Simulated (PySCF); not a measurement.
## Computed and published core binding energies of `N#N`

Measured values to reproduce (core binding energies): N 1s of N1/N2 409.90 eV [3]; N 1s of N1/N2 409.93 eV [4]; N 1s of N1/N2 409.93 eV [5]; N 1s of N1/N2 409.98 eV [6]; N 1s of N1/N2 409.98 eV [7]. Sources and the comparison follow the method.

N2.
Atom-mapped SMILES: `[N:1]#[N:2]`

Geometry (PBE0-D3(BJ)/def2-SVP, Å), atoms numbered from 1 in this order:
```
atom  x, y, z in Å
N1     0.5708   -0.0574    0.0068
N2    -0.5266   -0.0329   -0.0007
```

Level of theory: PySCF 2.14.0, delta-SCF UKS SCAN, pcX-2 on the ionised atom, pcseg-1 elsewhere, spin-free X2C. These are vertical core ionisation energies against the vacuum level, from separate self-consistent calculations with and without the core hole.

```
 atom           environment  level  this calculation (eV)  reference (eV)  difference (eV)  source
N1/N2  nitrogen bonded to N   N 1s                 409.87          409.77            +0.10     [1]
N1/N2  nitrogen bonded to N   N 1s                 409.87          409.88            -0.01     [2]
N1/N2  nitrogen bonded to N   N 1s                 409.87          409.90            -0.03     [3]
N1/N2  nitrogen bonded to N   N 1s                 409.87          409.93            -0.06     [4]
N1/N2  nitrogen bonded to N   N 1s                 409.87          409.93            -0.06     [5]
N1/N2  nitrogen bonded to N   N 1s                 409.87          409.98            -0.11     [6]
N1/N2  nitrogen bonded to N   N 1s                 409.87          409.98            -0.11     [7]
N1/N2  nitrogen bonded to N   N 1s                 409.87          410.02            -0.15     [8]
N1/N2  nitrogen bonded to N   N 1s                 409.87          411.60            -1.73     [9]
```

[1] computed, CVS-FCI/ACVQZ, gas; Reference energies for non-relativistic core ionization potentials, arXiv:2604.05920 Note: vertical, non-relativistic; basis ACVQZ (aug-cc-pCVXZ family as the paper defines it).
[2] computed, CVS-FCI/ACVTZ, gas; Reference energies for non-relativistic core ionization potentials, arXiv:2604.05920 Note: vertical, non-relativistic; basis ACVTZ (aug-cc-pCVXZ family as the paper defines it).
[3] measured, gas; Arias-Martinez, Cunha, Oosterbaan, Lee, Head-Gordon, Phys. Chem. Chem. Phys. 2022, 24, 20728 (arXiv:2204.13056)
[4] measured, gas; CORE65 (Golze, Keller, Rinke, J. Phys. Chem. Lett. 2020, 11, 1840), as tabulated in Jana, Herbert, J. Chem. Phys. 2023, 158, 094111, SI
[5] measured, gas; Reference energies for non-relativistic core ionization potentials, arXiv:2604.05920
[6] measured, gas; Chong, Molecules 2021, 26, 1947 (electron spectra of vapor-phase indole and four azaindoles)
[7] measured, gas; Zheng, Zhang, Jin, Southworth, Cheng, Phys. Chem. Chem. Phys. 2022, 24, 13587
[8] computed, CVS-ΔCCSD(T)+ΔCVS, SFX2C-1e, CBS(cc-pCVXZ, X=T,Q,5), gas; Zheng, Zhang, Jin, Southworth, Cheng, Phys. Chem. Chem. Phys. 2022, 24, 13587
[9] computed, CVS-FCI/ACVDZ, gas; Reference energies for non-relativistic core ionization potentials, arXiv:2604.05920 Note: vertical, non-relativistic; basis ACVDZ (aug-cc-pCVXZ family as the paper defines it).

How well does this level of theory reproduce the measurements here?

Over the 3 different measured values (1 distinct line) the mean signed difference is -0.07 eV, the mean unsigned one 0.07 eV and the largest 0.11 eV; the computed references in the table aren't counted. The calculation is vertical and has no vibrational structure, and measured positions depend on the energy calibration.

Atoms equivalent by their bonding share one computed value, that of the first of them. Isolated species at its PBE0-D3(BJ)/def2-SVP geometry, gas phase.

On one thread, Arm Neoverse V1 (aarch64), shared host with 32 logical CPUs at a one-minute load of 17, this took 0.56 s of wall time and 0.30 GiB of memory at its peak.
